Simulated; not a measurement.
# BH₃Cl (doublet): the correlation ladder at distance Cl1–H2 along a hydrogen transfer = 1.745 Å, cc-pVDZ

How much of the correlation energy of BH₃Cl (doublet) does each wave-function method recover here?

Computed with an electronic-structure code, Gaussian basis. Level: cc-pVDZ, core rule «outside noble gas», up to 6 orbitals frozen.

Plan: UHF; CCSD(T) on ROHF; CCSD(T) on UHF; BCCD(T) on ROHF; CISD; CCSDT(Q) on ROHF; CCSDT(Q) on UHF; CASSCF and MRCISD+Q, 3 electrons in 3 orbitals; CASSCF and NEVPT2, 3 electrons in 3 orbitals; CASSCF and NEVPT2, 13 electrons in 11 orbitals.

12 further runs of the same task are left out: 5 for a known fault of the program, 1 for a mislabelled method, 6 that didn't finish.

## 1. What is computed

The geometry derives from fragments relaxed apart (PBE0/def2-TZVP) and kept rigid, so it is no stationary point. A hydrogen atom is moved between rigid fragments.

5 atoms, charge 0, spin multiplicity 2.

Atoms are counted from 1 here; the program's logs count them from 0.

Bond lengths: H2–B3 1.357 Å, B3–H4 1.191 Å, B3–H5 1.191 Å. Angles: H2–B3–H4 115.3°, H2–B3–H5 115.3°, H4–B3–H5 129.4°.

Coordinates:

| atom | x (Å) | y (Å) | z (Å) |
| --- | --- | --- | --- |
| Cl1 | -0.86379 | 0.00000 | 0.00000 |
| H2 | 0.88121 | 0.00000 | 0.00000 |
| B3 | 2.23821 | 0.00000 | 0.00000 |
| H4 | 2.74729 | 0.00000 | 1.07701 |
| H5 | 2.74729 | 0.00000 | -1.07701 |

In the tables R marks a restricted open-shell determinant and U an unrestricted one; 'valence' is the active space of 13 electrons in 11 orbitals; 'pair' is the active space of 3 electrons in 3 orbitals; energies count from the table's Hartree-Fock row.

## 2. UHF

File in.yaml:

```yaml
crystal:
  periodic: [false, false, false]
  atoms:
    - {symbol: Cl, position_ang: [-0.863785, 0.000000, 0.000000]}
    - {symbol: H, position_ang: [0.881215, 0.000000, 0.000000]}
    - {symbol: B, position_ang: [2.238215, 0.000000, 0.000000]}
    - {symbol: H, position_ang: [2.747288, 0.000000, 1.077008]}
    - {symbol: H, position_ang: [2.747288, 0.000000, -1.077008]}
basis:
  gaussian: {orbitals: cc-pVDZ}
magnetization: {spin_polarized: true, initial_magnetization: 1}
hamiltonian: {xc: hf}
output: {orbitals: {seedname: orbitals}}
```

Run with:

```bash
$ dft run in.yaml --threads 1 --pin off --events-out ev --progress --plain --max-ram 2393MiB
```

Log:

```text
Functional definition: HF
  name "HF"
  cite "Fock, Z. Phys. 61, 126 (1930) doi:10.1007/BF01340294"
  parent pbe
  exchange = exact_x
  correlation = 0
457 factors; integrals over basis functions are off by at most 1.3e-3 eV
mean field evaluation 1: about -13218.5588 eV, gradient 1.2e1 eV
mean field evaluation 2: about -13218.5812 eV, gradient 1.2e1 eV
mean field evaluation 4: about -13220.2046 eV, gradient 2.3e0 eV
mean field evaluation 8: about -13220.3765 eV, gradient 2.0e-1 eV
mean field evaluation 16: about -13218.0067 eV, gradient 1.1e1 eV
mean field evaluation 32: about -13219.1841 eV, gradient 4.7e-1 eV
mean field evaluation 64: about -13219.1153 eV, gradient 1.4e0 eV
mean field evaluation 96: about -13213.4901 eV, gradient 8.0e-1 eV
mean field -13220.37809110 eV, -485.8399337538 hartree, gradient 2.9e-5 eV, S^2 0.774985; 2 other end points of the search recorded, 0 dependent functions left out
reference -13220.37809110 eV, -485.8399337538 hartree; 13, 12 occupied and 34, 35 virtual orbitals, 457 factors
Total energy: -13220.37809110 eV, -485.8399337538 hartree
```

Run time: 2.7 s. Hardware: 1 thread of Intel Xeon Platinum 8375C at 2.90GHz, shared host.

From the report: ⟨S²⟩ of the determinant 0.775 (pure doublet: 0.75).

## 3. CCSD(T) on ROHF

Edit in.yaml of step 2 so:

```diff
@@ -10,4 +10,3 @@
   gaussian: {orbitals: cc-pVDZ}
-magnetization: {spin_polarized: true, initial_magnetization: 1}
-hamiltonian: {xc: hf}
-output: {orbitals: {seedname: orbitals}}
+magnetization: {spin_polarized: false, initial_magnetization: 1}
+correlation: {method: ccsd_t, electrons: outside_noble_gas}
```

Launched as before.

Log:

```text
Functional definition: HF
  name "HF"
  cite "Fock, Z. Phys. 61, 126 (1930) doi:10.1007/BF01340294"
  parent pbe
  exchange = exact_x
  correlation = 0
457 factors; integrals over basis functions are off by at most 1.3e-3 eV
mean field evaluation 1: about -13218.4178 eV, gradient 1.5e1 eV
mean field evaluation 2: about -13218.4391 eV, gradient 1.5e1 eV
mean field evaluation 4: about -13220.0323 eV, gradient 2.1e0 eV
mean field evaluation 8: about -13220.1722 eV, gradient 1.8e-1 eV
mean field evaluation 16: about -13218.4179 eV, gradient 1.5e1 eV
mean field evaluation 32: about -13220.1709 eV, gradient 4.2e-1 eV
mean field evaluation 64: about -13220.0459 eV, gradient 4.2e0 eV
mean field evaluation 96: about -13219.0081 eV, gradient 9.3e-1 eV
mean field evaluation 128: about -13214.4140 eV, gradient 3.4e-4 eV
mean field evaluation 160: about -13213.7918 eV, gradient 6.0e-4 eV
mean field evaluation 192: about -13219.0301 eV, gradient 2.2e-1 eV
mean field evaluation 224: about -13219.0306 eV, gradient 2.2e-5 eV
mean field evaluation 256: about -13219.0096 eV, gradient 6.7e-1 eV
mean field -13220.17262349 eV, -485.8323829584 hartree, gradient 1.8e-6 eV, S^2 0.750000; 8 other end points of the search recorded, 0 dependent functions left out
mean field evaluation 288: about -13220.3781 eV, gradient 4.0e-4 eV
mean field evaluation 320: about -13219.2135 eV, gradient 8.8e-1 eV
determinant -13220.17262349 eV, -485.8323829584 hartree, with singles and doubles -13227.31900797 eV, -486.0950077439 hartree
determinant -13219.03061140 eV, -485.7904147880 hartree, with singles and doubles -13226.00948486 eV, -486.0468836573 hartree
determinant -13219.01258616 eV, -485.7897523730 hartree, with singles and doubles -13225.99229250 eV, -486.0462518496 hartree
6 core orbitals not correlated: weight in the atoms' cores, before any rotation towards them, 1.000 or more for the frozen orbitals, at most 0.000 for the correlated occupied ones
reference -13220.17262349 eV, -485.8323829584 hartree; 7, 6 occupied and 34, 35 virtual orbitals, 457 factors
second order -5.99858391 eV of doubles, -0.10952109 eV of singles
cycle   1  -7.14623197 eV  change    1.5e-4 eV  update   6.8e-4
cycle   2  -7.14628253 eV  change   -5.1e-5 eV  update   4.0e-4
cycle   3  -7.14625039 eV  change    3.2e-5 eV  update   2.4e-4
cycle   4  -7.14625532 eV  change   -4.9e-6 eV  update   8.1e-5
cycle   5  -7.14633620 eV  change   -8.1e-5 eV  update   3.1e-5
cycle   6  -7.14637171 eV  change   -3.6e-5 eV  update   8.3e-6
cycle   7  -7.14637690 eV  change   -5.2e-6 eV  update   3.7e-6
perturbative correction -0.12006334 eV, -0.0044122465 hartree
Total energy: -13227.43906373 eV, -486.0994197119 hartree
```

It took 7.5 s on 1 thread of Intel Xeon Platinum 8375C at 2.90GHz, shared host.

From the report: correlation -7.2664 eV; T1 0.020; largest double amplitude 0.05.

## 4. CCSD(T) on UHF

Edit in.yaml of step 3 so:

```diff
@@ -10,3 +10,3 @@
   gaussian: {orbitals: cc-pVDZ}
-magnetization: {spin_polarized: false, initial_magnetization: 1}
+magnetization: {spin_polarized: true, initial_magnetization: 1}
 correlation: {method: ccsd_t, electrons: outside_noble_gas}
```

The command is unchanged.

Log:

```text
Functional definition: HF
  name "HF"
  cite "Fock, Z. Phys. 61, 126 (1930) doi:10.1007/BF01340294"
  parent pbe
  exchange = exact_x
  correlation = 0
457 factors; integrals over basis functions are off by at most 1.3e-3 eV
mean field evaluation 1: about -13218.5588 eV, gradient 1.2e1 eV
mean field evaluation 2: about -13218.5812 eV, gradient 1.2e1 eV
mean field evaluation 4: about -13220.2046 eV, gradient 2.3e0 eV
mean field evaluation 8: about -13220.3765 eV, gradient 2.0e-1 eV
mean field evaluation 16: about -13220.3781 eV, gradient 3.0e-6 eV
mean field evaluation 32: about -13219.1417 eV, gradient 4.9e-4 eV
mean field evaluation 64: about -13220.2173 eV, gradient 2.6e0 eV
mean field evaluation 96: about -13208.7249 eV, gradient 1.8e1 eV
mean field evaluation 128: about -13215.9087 eV, gradient 1.3e0 eV
mean field evaluation 160: about -13209.1722 eV, gradient 1.1e0 eV
mean field evaluation 192: about -13215.6142 eV, gradient 9.0e-1 eV
mean field evaluation 224: about -13219.1417 eV, gradient 1.2e-2 eV
mean field evaluation 256: about -13216.2841 eV, gradient 8.0e-2 eV
mean field evaluation 288: about -13214.5549 eV, gradient 5.7e-5 eV
mean field evaluation 320: about -13216.2835 eV, gradient 4.0e-2 eV
mean field evaluation 352: about -13214.5549 eV, gradient 1.1e-3 eV
mean field evaluation 384: about -13216.2672 eV, gradient 9.1e-1 eV
mean field -13220.37809110 eV, -485.8399337538 hartree, gradient 3.0e-6 eV, S^2 0.774985; 12 other end points of the search recorded, 0 dependent functions left out
determinant -13220.37809110 eV, -485.8399337538 hartree, with singles and doubles -13227.32308162 eV, -486.0951574481 hartree
determinant -13219.14173127 eV, -485.7944983682 hartree, with singles and doubles -13226.01222448 eV, -486.0469843367 hartree
determinant -13219.12357277 eV, -485.7938310557 hartree, with singles and doubles -13225.99502549 eV, -486.0463522852 hartree
6 core orbitals not correlated: weight in the atoms' cores, before any rotation towards them, 1.000 or more for the frozen orbitals, at most 0.000 for the correlated occupied ones
reference -13220.37809110 eV, -485.8399337538 hartree; 7, 6 occupied and 34, 35 virtual orbitals, 457 factors
second order -5.87311971 eV of doubles, -0.00000000 eV of singles
cycle   1  -6.94495160 eV  change    3.9e-5 eV  update   7.9e-4
cycle   2  -6.94509362 eV  change   -1.4e-4 eV  update   5.2e-4
cycle   3  -6.94510957 eV  change   -1.6e-5 eV  update   2.9e-4
cycle   4  -6.94508826 eV  change    2.1e-5 eV  update   7.0e-5
cycle   5  -6.94514092 eV  change   -5.3e-5 eV  update   2.6e-5
cycle   6  -6.94517399 eV  change   -3.3e-5 eV  update   7.0e-6
cycle   7  -6.94518171 eV  change   -7.7e-6 eV  update   2.8e-6
perturbative correction -0.11543513 eV, -0.0042421629 hartree
Total energy: -13227.43870794 eV, -486.0994066370 hartree
```

It took 4.4 s on 1 thread of Intel Xeon Platinum 8375C at 2.90GHz, shared host.

From the report: ⟨S²⟩ of the determinant 0.775 (pure doublet: 0.75); correlation -7.0606 eV; T1 0.013; largest double amplitude 0.05.

## 5. BCCD(T) on ROHF

Edit in.yaml of step 4 so:

```diff
@@ -10,3 +10,3 @@
   gaussian: {orbitals: cc-pVDZ}
-magnetization: {spin_polarized: true, initial_magnetization: 1}
-correlation: {method: ccsd_t, electrons: outside_noble_gas}
+magnetization: {spin_polarized: false, initial_magnetization: 1}
+correlation: {method: bccd_t, electrons: outside_noble_gas}
```

Same command.

Log:

```text
Functional definition: HF
  name "HF"
  cite "Fock, Z. Phys. 61, 126 (1930) doi:10.1007/BF01340294"
  parent pbe
  exchange = exact_x
  correlation = 0
457 factors; integrals over basis functions are off by at most 1.3e-3 eV
mean field evaluation 1: about -13218.4178 eV, gradient 1.5e1 eV
mean field evaluation 2: about -13218.4391 eV, gradient 1.5e1 eV
mean field evaluation 4: about -13220.0323 eV, gradient 2.1e0 eV
mean field evaluation 8: about -13220.1722 eV, gradient 1.8e-1 eV
mean field evaluation 16: about -13218.4179 eV, gradient 1.5e1 eV
mean field evaluation 32: about -13220.1709 eV, gradient 4.2e-1 eV
mean field evaluation 64: about -13220.0459 eV, gradient 4.2e0 eV
mean field evaluation 96: about -13219.0081 eV, gradient 9.3e-1 eV
mean field evaluation 128: about -13214.4140 eV, gradient 3.4e-4 eV
mean field evaluation 160: about -13213.7918 eV, gradient 6.0e-4 eV
mean field evaluation 192: about -13219.0301 eV, gradient 2.2e-1 eV
mean field evaluation 224: about -13219.0306 eV, gradient 2.2e-5 eV
mean field evaluation 256: about -13219.0096 eV, gradient 6.7e-1 eV
mean field -13220.17262349 eV, -485.8323829584 hartree, gradient 1.8e-6 eV, S^2 0.750000; 8 other end points of the search recorded, 0 dependent functions left out
mean field evaluation 288: about -13220.3781 eV, gradient 4.0e-4 eV
mean field evaluation 320: about -13219.2135 eV, gradient 8.8e-1 eV
determinant -13220.17262349 eV, -485.8323829584 hartree, with singles and doubles -13227.31900797 eV, -486.0950077439 hartree
determinant -13219.03061140 eV, -485.7904147880 hartree, with singles and doubles -13226.00948486 eV, -486.0468836573 hartree
determinant -13219.01258616 eV, -485.7897523730 hartree, with singles and doubles -13225.99229250 eV, -486.0462518496 hartree
6 core orbitals not correlated: weight in the atoms' cores, before any rotation towards them, 1.000 or more for the frozen orbitals, at most 0.000 for the correlated occupied ones
reference -13220.17262349 eV, -485.8323829584 hartree; 7, 6 occupied and 34, 35 virtual orbitals, 457 factors
second order -5.99858391 eV of doubles, -0.10952109 eV of singles
cycle   1  -7.14785214 eV  change   -1.5e-3 eV  update   5.6e-3
cycle   2  -7.14586680 eV  change    2.0e-3 eV  update   2.6e-3
cycle   3  -7.14390775 eV  change    2.0e-3 eV  update   1.5e-3
cycle   4  -7.14383402 eV  change    7.4e-5 eV  update   6.2e-4
cycle   5  -7.14400135 eV  change   -1.7e-4 eV  update   2.5e-4
cycle   6  -7.14401730 eV  change   -1.6e-5 eV  update   9.3e-5
cycle   7  -7.14402482 eV  change   -7.5e-6 eV  update   3.5e-5
cycle   8  -7.14402961 eV  change   -4.8e-6 eV  update   1.2e-5
perturbative correction -0.12205452 eV, -0.0044854209 hartree
Total energy: -13227.43870762 eV, -486.0994066250 hartree
```

Wall time 4.8 s (1 thread of Intel Xeon Platinum 8375C at 2.90GHz, shared host).

From the report: correlation -7.2661 eV; largest double amplitude 0.05.

## 6. CISD

Edit in.yaml of step 5 so:

```diff
@@ -11,2 +11,2 @@
 magnetization: {spin_polarized: false, initial_magnetization: 1}
-correlation: {method: bccd_t, electrons: outside_noble_gas}
+correlation: {active_space: {ras: {orbitals: [6, 1, 34], electrons: 13, max_holes: 2, max_particles: 2}, fixed_orbitals: true}}
```

The command is unchanged.

Log:

```text
Functional definition: HF
  name "HF"
  cite "Fock, Z. Phys. 61, 126 (1930) doi:10.1007/BF01340294"
  parent pbe
  exchange = exact_x
  correlation = 0
457 factors; integrals over basis functions are off by at most 1.3e-3 eV
mean field evaluation 1: about -13218.4178 eV, gradient 1.5e1 eV
mean field evaluation 2: about -13218.4391 eV, gradient 1.5e1 eV
mean field evaluation 4: about -13220.0323 eV, gradient 2.1e0 eV
mean field evaluation 8: about -13220.1722 eV, gradient 1.8e-1 eV
mean field evaluation 16: about -13219.5265 eV, gradient 3.7e0 eV
mean field evaluation 32: about -13219.0126 eV, gradient 2.2e-3 eV
mean field -13220.17262349 eV, -485.8323829584 hartree, gradient 1.8e-6 eV, S^2 0.750000; 8 other end points of the search recorded, 0 dependent functions left out
reference -13220.17262349 eV, -485.8323829584 hartree; 13, 12 occupied and 34, 35 virtual orbitals, 457 factors
state -13226.74864818 eV, -486.0740474082 hartree
Total energy: -13226.74864818 eV, -486.0740474082 hartree
```

Run time: 4.8 s. Hardware: 1 thread of Intel Xeon Platinum 8375C at 2.90GHz, shared host.

From the report: 29,323 determinants.

## 7. CCSDT(Q) on ROHF

Edit in.yaml of step 6 so:

```diff
@@ -11,2 +11,2 @@
 magnetization: {spin_polarized: false, initial_magnetization: 1}
-correlation: {active_space: {ras: {orbitals: [6, 1, 34], electrons: 13, max_holes: 2, max_particles: 2}, fixed_orbitals: true}}
+correlation: {method: ccsdt_q, electrons: outside_noble_gas}
```

Same command.

Log:

```text
Functional definition: HF
  name "HF"
  cite "Fock, Z. Phys. 61, 126 (1930) doi:10.1007/BF01340294"
  parent pbe
  exchange = exact_x
  correlation = 0
866 factors; integrals over basis functions are off by at most 2.6e-7 eV
mean field evaluation 1: about -13218.4220 eV, gradient 1.5e1 eV
mean field evaluation 2: about -13218.4391 eV, gradient 1.5e1 eV
mean field evaluation 4: about -13220.0325 eV, gradient 2.1e0 eV
mean field evaluation 8: about -13220.1723 eV, gradient 1.8e-1 eV
mean field evaluation 16: about -13218.4220 eV, gradient 1.5e1 eV
mean field evaluation 32: about -13220.1709 eV, gradient 4.2e-1 eV
mean field evaluation 64: about -13220.0463 eV, gradient 4.2e0 eV
mean field evaluation 96: about -13219.0082 eV, gradient 9.3e-1 eV
mean field evaluation 128: about -13214.4141 eV, gradient 5.9e-4 eV
mean field evaluation 160: about -13214.8558 eV, gradient 1.2e1 eV
mean field evaluation 192: about -13219.0304 eV, gradient 1.2e-1 eV
mean field evaluation 224: about -13218.0765 eV, gradient 1.8e1 eV
mean field evaluation 256: about -13219.0124 eV, gradient 1.7e-1 eV
mean field -13220.17264027 eV, -485.8323835752 hartree, gradient 2.5e-6 eV, S^2 0.750000; 8 other end points of the search recorded, 0 dependent functions left out
mean field evaluation 288: about -13218.0159 eV, gradient 1.1e1 eV
mean field evaluation 320: about -13219.6834 eV, gradient 2.2e0 eV
determinant -13220.17264027 eV, -485.8323835752 hartree, with singles and doubles -13227.31903883 eV, -486.0950088783 hartree
determinant -13219.03062615 eV, -485.7904153302 hartree, with singles and doubles -13226.00950612 eV, -486.0468844388 hartree
determinant -13219.01259961 eV, -485.7897528673 hartree, with singles and doubles -13225.99231271 eV, -486.0462525925 hartree
6 core orbitals not correlated: weight in the atoms' cores, before any rotation towards them, 1.000 or more for the frozen orbitals, at most 0.000 for the correlated occupied ones
reference -13220.17264027 eV, -485.8323835752 hartree; 7, 6 occupied and 34, 35 virtual orbitals, 866 factors
second order -5.99862047 eV of doubles, -0.10952105 eV of singles
cycle   1  -6.88432181 eV  change   -7.7e-1 eV  update   6.7e-2
cycle   2  -7.23077727 eV  change   -3.5e-1 eV  update   2.6e-2
cycle   3  -7.28750073 eV  change   -5.7e-2 eV  update   1.4e-2
cycle   4  -7.28768567 eV  change   -1.8e-4 eV  update   7.2e-3
cycle   5  -7.28750530 eV  change    1.8e-4 eV  update   4.2e-3
cycle   6  -7.28752339 eV  change   -1.8e-5 eV  update   2.0e-3
cycle   7  -7.28706336 eV  change    4.6e-4 eV  update   9.2e-4
cycle   8  -7.28698428 eV  change    7.9e-5 eV  update   4.9e-4
cycle   9  -7.28721486 eV  change   -2.3e-4 eV  update   2.6e-4
cycle  10  -7.28713685 eV  change    7.8e-5 eV  update   1.5e-4
cycle  11  -7.28711976 eV  change    1.7e-5 eV  update   7.4e-5
cycle  12  -7.28717442 eV  change   -5.5e-5 eV  update   3.3e-5
cycle  13  -7.28719097 eV  change   -1.7e-5 eV  update   1.5e-5
cycle  14  -7.28720943 eV  change   -1.8e-5 eV  update   7.2e-6
cycle  15  -7.28721877 eV  change   -9.3e-6 eV  update   3.7e-6
cycle  16  -7.28721973 eV  change   -9.6e-7 eV  update   2.0e-6
cycle  17  -7.28721902 eV  change    7.1e-7 eV  update   1.3e-6
cycle  18  -7.28721812 eV  change    9.0e-7 eV  update   7.8e-7
perturbative correction -0.00859611 eV, -0.0003159013 hartree
Total energy: -13227.46845451 eV, -486.1004998030 hartree
```

Wall time 51 s (1 thread of Intel Xeon Platinum 8375C at 2.90GHz, shared host); peak memory 0.71 GiB.

From the report: correlation -7.2958 eV; T1 0.021; largest double amplitude 0.05.

## 8. CCSDT(Q) on UHF

Edit in.yaml of step 7 so:

```diff
@@ -10,3 +10,3 @@
   gaussian: {orbitals: cc-pVDZ}
-magnetization: {spin_polarized: false, initial_magnetization: 1}
+magnetization: {spin_polarized: true, initial_magnetization: 1}
 correlation: {method: ccsdt_q, electrons: outside_noble_gas}
```

The command is unchanged.

Log:

```text
Functional definition: HF
  name "HF"
  cite "Fock, Z. Phys. 61, 126 (1930) doi:10.1007/BF01340294"
  parent pbe
  exchange = exact_x
  correlation = 0
866 factors; integrals over basis functions are off by at most 2.6e-7 eV
mean field evaluation 1: about -13218.5628 eV, gradient 1.2e1 eV
mean field evaluation 2: about -13218.5810 eV, gradient 1.2e1 eV
mean field evaluation 4: about -13220.2050 eV, gradient 2.3e0 eV
mean field evaluation 8: about -13220.3766 eV, gradient 2.0e-1 eV
mean field evaluation 16: about -13219.9259 eV, gradient 5.5e0 eV
mean field evaluation 32: about -13219.1417 eV, gradient 5.3e-6 eV
mean field evaluation 64: about -13219.4970 eV, gradient 5.3e0 eV
mean field evaluation 96: about -13208.6508 eV, gradient 1.8e1 eV
mean field evaluation 128: about -13208.8197 eV, gradient 9.2e0 eV
mean field evaluation 160: about -13209.1537 eV, gradient 1.5e-2 eV
mean field evaluation 192: about -13215.6144 eV, gradient 8.9e-1 eV
mean field evaluation 224: about -13219.1417 eV, gradient 1.1e-2 eV
mean field evaluation 256: about -13216.2842 eV, gradient 8.1e-2 eV
mean field evaluation 288: about -13220.1711 eV, gradient 2.7e0 eV
mean field evaluation 320: about -13216.2837 eV, gradient 3.3e-2 eV
mean field evaluation 352: about -13219.8368 eV, gradient 6.3e0 eV
mean field evaluation 384: about -13216.2823 eV, gradient 2.0e-1 eV
mean field -13220.37810797 eV, -485.8399343739 hartree, gradient 9.9e-6 eV, S^2 0.774985; 12 other end points of the search recorded, 0 dependent functions left out
determinant -13220.37810797 eV, -485.8399343739 hartree, with singles and doubles -13227.32311228 eV, -486.0951585746 hartree
determinant -13219.14174614 eV, -485.7944989146 hartree, with singles and doubles -13226.01224548 eV, -486.0469851083 hartree
determinant -13219.12358631 eV, -485.7938315530 hartree, with singles and doubles -13225.99504564 eV, -486.0463530257 hartree
6 core orbitals not correlated: weight in the atoms' cores, before any rotation towards them, 1.000 or more for the frozen orbitals, at most 0.000 for the correlated occupied ones
reference -13220.37810797 eV, -485.8399343739 hartree; 7, 6 occupied and 34, 35 virtual orbitals, 866 factors
second order -5.87315585 eV of doubles, -0.00000000 eV of singles
cycle   1  -6.66976063 eV  change   -8.0e-1 eV  update   6.6e-2
cycle   2  -7.02533495 eV  change   -3.6e-1 eV  update   2.6e-2
cycle   3  -7.07860539 eV  change   -5.3e-2 eV  update   1.2e-2
cycle   4  -7.08123812 eV  change   -2.6e-3 eV  update   5.8e-3
cycle   5  -7.08156734 eV  change   -3.3e-4 eV  update   3.5e-3
cycle   6  -7.08200927 eV  change   -4.4e-4 eV  update   2.0e-3
cycle   7  -7.08199578 eV  change    1.3e-5 eV  update   1.0e-3
cycle   8  -7.08208070 eV  change   -8.5e-5 eV  update   5.2e-4
cycle   9  -7.08220516 eV  change   -1.2e-4 eV  update   2.3e-4
cycle  10  -7.08210548 eV  change    1.0e-4 eV  update   1.3e-4
cycle  11  -7.08205046 eV  change    5.5e-5 eV  update   7.5e-5
cycle  12  -7.08209938 eV  change   -4.9e-5 eV  update   3.9e-5
cycle  13  -7.08211876 eV  change   -1.9e-5 eV  update   2.1e-5
cycle  14  -7.08213693 eV  change   -1.8e-5 eV  update   9.1e-6
cycle  15  -7.08214551 eV  change   -8.6e-6 eV  update   4.1e-6
cycle  16  -7.08214784 eV  change   -2.3e-6 eV  update   2.2e-6
cycle  17  -7.08214923 eV  change   -1.4e-6 eV  update   1.4e-6
perturbative correction -0.00843811 eV, -0.0003100948 hartree
Total energy: -13227.46869532 eV, -486.1005086525 hartree
```

Wall time 43 s (1 thread of Intel Xeon Platinum 8375C at 2.90GHz, shared host); peak memory 0.56 GiB.

From the report: ⟨S²⟩ of the determinant 0.775 (pure doublet: 0.75); correlation -7.0906 eV; T1 0.013; largest double amplitude 0.06.

(Part 1 of 2 ends here.)
